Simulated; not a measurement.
# CHSi (doublet): SPW92, PBE, BLYP over a scan of the distance Si1–C2, 6-31G, part 2 of 3

Gaussian basis; 6-31G, all electrons in the functionals. Earlier steps stand in the parts before.

### 13 PBE, 1.379 Å

Input file in.yaml:

```yaml
crystal:
  periodic: [false, false, false]
  atoms:
    - {symbol: Si, position_ang: [0.000000, 0.000000, 0.040178]}
    - {symbol: C, position_ang: [0.000000, 0.000000, 1.419178]}
    - {symbol: H, position_ang: [0.000000, 0.000000, -1.459355]}
basis:
  gaussian: {orbitals: 6-31G}
magnetization: {spin_polarized: true, initial_magnetization: 1}
hamiltonian: {xc: {name: PBE}}
output: {orbitals: {seedname: orbitals}}
```

Run with:

```sh
> dft run in.yaml --threads 1 --pin off --events-out ev --progress --plain --max-ram 2393MiB
```

The log of the run (excerpt; [...] marks lines left out):

```text
Functional definition: PBE
  name "PBE"
  cite "Perdew, Burke & Ernzerhof, Phys. Rev. Lett. 77, 3865 (1996) doi:10.1103/PhysRevLett.77.3865"
  parent pbe
[...]
299 factors; integrals over basis functions are off by at most 1.3e-4 eV
[...]
mean field -8914.62869835 eV, -327.6065621120 hartree, gradient 4.8e-5 eV, S^2 0.778403; 3 other end points of the search recorded, 0 dependent functions left out
reference -8914.62872539 eV, -327.6065631055 hartree; 11, 10 occupied and 13, 14 virtual orbitals, 299 factors
Total energy: -8914.62872539 eV, -327.6065631055 hartree
```

Wall time 0.97 s (1 thread of Arm Neoverse V1, shared host).

From the report: ⟨S²⟩ of the determinant 0.778 (pure doublet: 0.75).

### 14 PBE, 1.517 Å

Input file in.yaml:

```yaml
crystal:
  periodic: [false, false, false]
  atoms:
    - {symbol: Si, position_ang: [0.000000, 0.000000, 0.005822]}
    - {symbol: C, position_ang: [0.000000, 0.000000, -1.511178]}
    - {symbol: H, position_ang: [0.000000, 0.000000, 1.505355]}
basis:
  gaussian: {orbitals: 6-31G}
magnetization: {spin_polarized: true, initial_magnetization: 1}
hamiltonian: {xc: {name: PBE}}
output: {orbitals: {seedname: orbitals}}
```

The command is unchanged.

The log of the run (excerpt; [...] marks lines left out):

```text
Functional definition: PBE
  name "PBE"
  cite "Perdew, Burke & Ernzerhof, Phys. Rev. Lett. 77, 3865 (1996) doi:10.1103/PhysRevLett.77.3865"
  parent pbe
[...]
299 factors; integrals over basis functions are off by at most 1.4e-4 eV
[...]
mean field -8916.52953785 eV, -327.6764166750 hartree, gradient 6.9e-6 eV, S^2 0.797363; 5 other end points of the search recorded, 0 dependent functions left out
reference -8916.52956417 eV, -327.6764176426 hartree; 11, 10 occupied and 13, 14 virtual orbitals, 299 factors
Total energy: -8916.52956417 eV, -327.6764176426 hartree
```

Wall time 1.4 s (1 thread of Arm Neoverse V1, shared host).

From the report: ⟨S²⟩ of the determinant 0.797 (pure doublet: 0.75).

### 15 PBE, 1.726 Å

Input file in.yaml:

```yaml
crystal:
  periodic: [false, false, false]
  atoms:
    - {symbol: Si, position_ang: [0.000000, 0.000000, 0.075579]}
    - {symbol: C, position_ang: [0.000000, 0.000000, -1.650691]}
    - {symbol: H, position_ang: [0.000000, 0.000000, 1.575112]}
basis:
  gaussian: {orbitals: 6-31G}
magnetization: {spin_polarized: true, initial_magnetization: 1}
hamiltonian: {xc: {name: PBE}}
output: {orbitals: {seedname: orbitals}}
```

Same command.

The log of the run (excerpt; [...] marks lines left out):

```text
Functional definition: PBE
  name "PBE"
  cite "Perdew, Burke & Ernzerhof, Phys. Rev. Lett. 77, 3865 (1996) doi:10.1103/PhysRevLett.77.3865"
  parent pbe
[...]
299 factors; integrals over basis functions are off by at most 1.6e-4 eV
[...]
mean field -8917.40659146 eV, -327.7086478010 hartree, gradient 2.2e-5 eV, S^2 0.751329; 6 other end points of the search recorded, 0 dependent functions left out
reference -8917.40661870 eV, -327.7086488019 hartree; 11, 10 occupied and 13, 14 virtual orbitals, 299 factors
Total energy: -8917.40661870 eV, -327.7086488019 hartree
```

It took 1.4 s on 1 thread of Arm Neoverse V1, shared host.

From the report: ⟨S²⟩ of the determinant 0.751 (pure doublet: 0.75).

### 16 PBE, 1.896 Å

Input file in.yaml:

```yaml
crystal:
  periodic: [false, false, false]
  atoms:
    - {symbol: Si, position_ang: [0.000000, 0.000000, 0.132156]}
    - {symbol: C, position_ang: [0.000000, 0.000000, -1.763844]}
    - {symbol: H, position_ang: [0.000000, 0.000000, 1.631689]}
basis:
  gaussian: {orbitals: 6-31G}
magnetization: {spin_polarized: true, initial_magnetization: 1}
hamiltonian: {xc: {name: PBE}}
output: {orbitals: {seedname: orbitals}}
```

The command is unchanged.

The log of the run (excerpt; [...] marks lines left out):

```text
Functional definition: PBE
  name "PBE"
  cite "Perdew, Burke & Ernzerhof, Phys. Rev. Lett. 77, 3865 (1996) doi:10.1103/PhysRevLett.77.3865"
  parent pbe
[...]
299 factors; integrals over basis functions are off by at most 1.8e-4 eV
[...]
mean field -8917.39141173 eV, -327.7080899561 hartree, gradient 3.7e-5 eV, S^2 0.751569; 6 other end points of the search recorded, 0 dependent functions left out
reference -8917.39143875 eV, -327.7080909492 hartree; 11, 10 occupied and 13, 14 virtual orbitals, 299 factors
Total energy: -8917.39143875 eV, -327.7080909492 hartree
```

Run time: 1.6 s. Hardware: 1 thread of Arm Neoverse V1, shared host.

From the report: ⟨S²⟩ of the determinant 0.752 (pure doublet: 0.75).

From 1.726 Å: +1.5 kJ/mol.

### 17 PBE, 2.088 Å

Input file in.yaml:

```yaml
crystal:
  periodic: [false, false, false]
  atoms:
    - {symbol: Si, position_ang: [0.000000, 0.000000, 0.196156]}
    - {symbol: C, position_ang: [0.000000, 0.000000, -1.891844]}
    - {symbol: H, position_ang: [0.000000, 0.000000, 1.695689]}
basis:
  gaussian: {orbitals: 6-31G}
magnetization: {spin_polarized: true, initial_magnetization: 1}
hamiltonian: {xc: {name: PBE}}
output: {orbitals: {seedname: orbitals}}
```

The command is unchanged.

The log of the run (excerpt; [...] marks lines left out):

```text
Functional definition: PBE
  name "PBE"
  cite "Perdew, Burke & Ernzerhof, Phys. Rev. Lett. 77, 3865 (1996) doi:10.1103/PhysRevLett.77.3865"
  parent pbe
[...]
299 factors; integrals over basis functions are off by at most 1.9e-4 eV
[...]
mean field -8916.83111565 eV, -327.6874994551 hartree, gradient 8.8e-6 eV, S^2 0.766549; 5 other end points of the search recorded, 0 dependent functions left out
reference -8916.83114272 eV, -327.6875004497 hartree; 11, 10 occupied and 13, 14 virtual orbitals, 299 factors
Total energy: -8916.83114272 eV, -327.6875004497 hartree
```

Run time: 1.2 s. Hardware: 1 thread of Arm Neoverse V1, shared host.

From the report: ⟨S²⟩ of the determinant 0.767 (pure doublet: 0.75).

From 1.726 Å: +55.5 kJ/mol.

### 18 PBE, 2.356 Å

Input file in.yaml:

```yaml
crystal:
  periodic: [false, false, false]
  atoms:
    - {symbol: Si, position_ang: [0.000000, 0.000000, 0.285489]}
    - {symbol: C, position_ang: [0.000000, 0.000000, -2.070511]}
    - {symbol: H, position_ang: [0.000000, 0.000000, 1.785022]}
basis:
  gaussian: {orbitals: 6-31G}
magnetization: {spin_polarized: true, initial_magnetization: 1}
hamiltonian: {xc: {name: PBE}}
output: {orbitals: {seedname: orbitals}}
```

Launched as before.

The log of the run (excerpt; [...] marks lines left out):

```text
Functional definition: PBE
  name "PBE"
  cite "Perdew, Burke & Ernzerhof, Phys. Rev. Lett. 77, 3865 (1996) doi:10.1103/PhysRevLett.77.3865"
  parent pbe
[...]
299 factors; integrals over basis functions are off by at most 2.0e-4 eV
[...]
mean field -8915.87182722 eV, -327.6522462553 hartree, gradient 1.5e-5 eV, S^2 1.203948; 11 other end points of the search recorded, 0 dependent functions left out
reference -8915.87185504 eV, -327.6522472776 hartree; 11, 10 occupied and 13, 14 virtual orbitals, 299 factors
Total energy: -8915.87185504 eV, -327.6522472776 hartree
```

It took 3 s on 1 thread of Arm Neoverse V1, shared host.

From the report: ⟨S²⟩ of the determinant 1.204 (pure doublet: 0.75).

From 1.726 Å: +148.1 kJ/mol.

### 19 PBE, 2.724 Å

Input file in.yaml:

```yaml
crystal:
  periodic: [false, false, false]
  atoms:
    - {symbol: Si, position_ang: [0.000000, 0.000000, 0.408156]}
    - {symbol: C, position_ang: [0.000000, 0.000000, -2.315844]}
    - {symbol: H, position_ang: [0.000000, 0.000000, 1.907689]}
basis:
  gaussian: {orbitals: 6-31G}
magnetization: {spin_polarized: true, initial_magnetization: 1}
hamiltonian: {xc: {name: PBE}}
output: {orbitals: {seedname: orbitals}}
```

Same command.

The log of the run (excerpt; [...] marks lines left out):

```text
Functional definition: PBE
  name "PBE"
  cite "Perdew, Burke & Ernzerhof, Phys. Rev. Lett. 77, 3865 (1996) doi:10.1103/PhysRevLett.77.3865"
  parent pbe
[...]
299 factors; integrals over basis functions are off by at most 2.0e-4 eV
[...]
mean field -8914.92397495 eV, -327.6174133271 hartree, gradient 6.1e-6 eV, S^2 1.576670; 14 other end points of the search recorded, 0 dependent functions left out
reference -8914.92400450 eV, -327.6174144127 hartree; 11, 10 occupied and 13, 14 virtual orbitals, 299 factors
Total energy: -8914.92400450 eV, -327.6174144127 hartree
```

It took 3.9 s on 1 thread of Arm Neoverse V1, shared host.

From the report: ⟨S²⟩ of the determinant 1.577 (pure doublet: 0.75). The determinant is far from a pure spin state, so its energy mixes those of several spin states (harmless only where they are near-degenerate, as at dissociation).

From 1.726 Å: +239.5 kJ/mol.

### 20 PBE, 3.157 Å

Input file in.yaml:

```yaml
crystal:
  periodic: [false, false, false]
  atoms:
    - {symbol: Si, position_ang: [0.000000, 0.000000, 0.552489]}
    - {symbol: C, position_ang: [0.000000, 0.000000, -2.604511]}
    - {symbol: H, position_ang: [0.000000, 0.000000, 2.052022]}
basis:
  gaussian: {orbitals: 6-31G}
magnetization: {spin_polarized: true, initial_magnetization: 1}
hamiltonian: {xc: {name: PBE}}
output: {orbitals: {seedname: orbitals}}
```

Same command.

The log of the run (excerpt; [...] marks lines left out):

```text
Functional definition: PBE
  name "PBE"
  cite "Perdew, Burke & Ernzerhof, Phys. Rev. Lett. 77, 3865 (1996) doi:10.1103/PhysRevLett.77.3865"
  parent pbe
[...]
299 factors; integrals over basis functions are off by at most 2.0e-4 eV
[...]
mean field -8914.33020129 eV, -327.5955925475 hartree, gradient 4.2e-6 eV, S^2 1.712290; 15 other end points of the search recorded, 0 dependent functions left out
reference -8914.33023194 eV, -327.5955936738 hartree; 11, 10 occupied and 13, 14 virtual orbitals, 299 factors
Total energy: -8914.33023194 eV, -327.5955936738 hartree
```

It took 3.9 s on 1 thread of Arm Neoverse V1, shared host.

From the report: ⟨S²⟩ of the determinant 1.712 (pure doublet: 0.75). The determinant is far from a pure spin state, so its energy mixes those of several spin states (harmless only where they are near-degenerate, as at dissociation).

From 1.726 Å: +296.8 kJ/mol.

### 21 PBE, 3.840 Å

Input file in.yaml:

```yaml
crystal:
  periodic: [false, false, false]
  atoms:
    - {symbol: Si, position_ang: [0.000000, 0.000000, 0.780156]}
    - {symbol: C, position_ang: [0.000000, 0.000000, -3.059844]}
    - {symbol: H, position_ang: [0.000000, 0.000000, 2.279689]}
basis:
  gaussian: {orbitals: 6-31G}
magnetization: {spin_polarized: true, initial_magnetization: 1}
hamiltonian: {xc: {name: PBE}}
output: {orbitals: {seedname: orbitals}}
```

The command is unchanged.

The log of the run (excerpt; [...] marks lines left out):

```text
Functional definition: PBE
  name "PBE"
  cite "Perdew, Burke & Ernzerhof, Phys. Rev. Lett. 77, 3865 (1996) doi:10.1103/PhysRevLett.77.3865"
  parent pbe
[...]
299 factors; integrals over basis functions are off by at most 2.0e-4 eV
[...]
mean field -8914.00263571 eV, -327.5835547342 hartree, gradient 1.0e-6 eV, S^2 1.750878; 18 other end points of the search recorded, 0 dependent functions left out
reference -8914.00266880 eV, -327.5835559504 hartree; 11, 10 occupied and 13, 14 virtual orbitals, 299 factors
Total energy: -8914.00266880 eV, -327.5835559504 hartree
```

Run time: 7.5 s. Hardware: 1 thread of Arm Neoverse V1, shared host.

From the report: ⟨S²⟩ of the determinant 1.751 (pure doublet: 0.75). The determinant is far from a pure spin state, so its energy mixes those of several spin states (harmless only where they are near-degenerate, as at dissociation).

From 1.726 Å: +328.4 kJ/mol.

### 22 PBE, 4.619 Å

Input file in.yaml:

```yaml
crystal:
  periodic: [false, false, false]
  atoms:
    - {symbol: Si, position_ang: [0.000000, 0.000000, 1.039822]}
    - {symbol: C, position_ang: [0.000000, 0.000000, -3.579178]}
    - {symbol: H, position_ang: [0.000000, 0.000000, 2.539355]}
basis:
  gaussian: {orbitals: 6-31G}
magnetization: {spin_polarized: true, initial_magnetization: 1}
hamiltonian: {xc: {name: PBE}}
output: {orbitals: {seedname: orbitals}}
```

Launched as before.

The log of the run (excerpt; [...] marks lines left out):

```text
Functional definition: PBE
  name "PBE"
  cite "Perdew, Burke & Ernzerhof, Phys. Rev. Lett. 77, 3865 (1996) doi:10.1103/PhysRevLett.77.3865"
  parent pbe
[...]
299 factors; integrals over basis functions are off by at most 2.0e-4 eV
[...]
mean field -8913.91024711 eV, -327.5801595158 hartree, gradient 1.4e-6 eV, S^2 1.752485; 20 other end points of the search recorded, 0 dependent functions left out
reference -8913.91028295 eV, -327.5801608330 hartree; 11, 10 occupied and 13, 14 virtual orbitals, 299 factors
Total energy: -8913.91028295 eV, -327.5801608330 hartree
```

Run time: 12 s. Hardware: 1 thread of Arm Neoverse V1, shared host.

From the report: ⟨S²⟩ of the determinant 1.752 (pure doublet: 0.75). The determinant is far from a pure spin state, so its energy mixes those of several spin states (harmless only where they are near-degenerate, as at dissociation).

From 1.726 Å: +337.3 kJ/mol.

### 23 PBE, 5.809 Å

Input file in.yaml:

```yaml
crystal:
  periodic: [false, false, false]
  atoms:
    - {symbol: Si, position_ang: [0.000000, 0.000000, 1.436489]}
    - {symbol: C, position_ang: [0.000000, 0.000000, -4.372511]}
    - {symbol: H, position_ang: [0.000000, 0.000000, 2.936022]}
basis:
  gaussian: {orbitals: 6-31G}
magnetization: {spin_polarized: true, initial_magnetization: 1}
hamiltonian: {xc: {name: PBE}}
output: {orbitals: {seedname: orbitals}}
```

Launched as before.

The log of the run (excerpt; [...] marks lines left out):

```text
Functional definition: PBE
  name "PBE"
  cite "Perdew, Burke & Ernzerhof, Phys. Rev. Lett. 77, 3865 (1996) doi:10.1103/PhysRevLett.77.3865"
  parent pbe
[...]
299 factors; integrals over basis functions are off by at most 2.0e-4 eV
[...]
mean field -8913.88440196 eV, -327.5792097241 hartree, gradient 3.3e-6 eV, S^2 1.751404; 22 other end points of the search recorded, 0 dependent functions left out
reference -8913.88444055 eV, -327.5792111422 hartree; 11, 10 occupied and 13, 14 virtual orbitals, 299 factors
Total energy: -8913.88444055 eV, -327.5792111422 hartree
```

It took 13 s on 1 thread of Arm Neoverse V1, shared host.

From the report: ⟨S²⟩ of the determinant 1.751 (pure doublet: 0.75). The determinant is far from a pure spin state, so its energy mixes those of several spin states (harmless only where they are near-degenerate, as at dissociation).

From 1.726 Å: +339.8 kJ/mol.

### 24 BLYP, 1.379 Å

Input file in.yaml:

```yaml
crystal:
  periodic: [false, false, false]
  atoms:
    - {symbol: Si, position_ang: [0.000000, 0.000000, 0.040178]}
    - {symbol: C, position_ang: [0.000000, 0.000000, 1.419178]}
    - {symbol: H, position_ang: [0.000000, 0.000000, -1.459355]}
basis:
  gaussian: {orbitals: 6-31G}
magnetization: {spin_polarized: true, initial_magnetization: 1}
hamiltonian: {xc: {name: BLYP}}
```

The command is unchanged.

The log of the run (excerpt; [...] marks lines left out):

```text
Functional definition: BLYP
  name "BLYP"
  cite "Becke, Phys. Rev. A 38, 3098 (1988) doi:10.1103/PhysRevA.38.3098"
  cite "Lee, Yang & Parr, Phys. Rev. B 37, 785 (1988) doi:10.1103/PhysRevB.37.785"
[...]
299 factors; integrals over basis functions are off by at most 1.3e-4 eV
[...]
mean field -8919.77201003 eV, -327.7955753299 hartree, gradient 2.0e-5 eV, S^2 0.770008; 5 other end points of the search recorded, 0 dependent functions left out
reference -8919.77224805 eV, -327.7955840771 hartree; 11, 10 occupied and 13, 14 virtual orbitals, 299 factors
Total energy: -8919.77224805 eV, -327.7955840771 hartree
```

It took 1.1 s on 1 thread of Arm Neoverse V1, shared host.

From the report: ⟨S²⟩ of the determinant 0.770 (pure doublet: 0.75).

(Continued in part 3 of 3.)
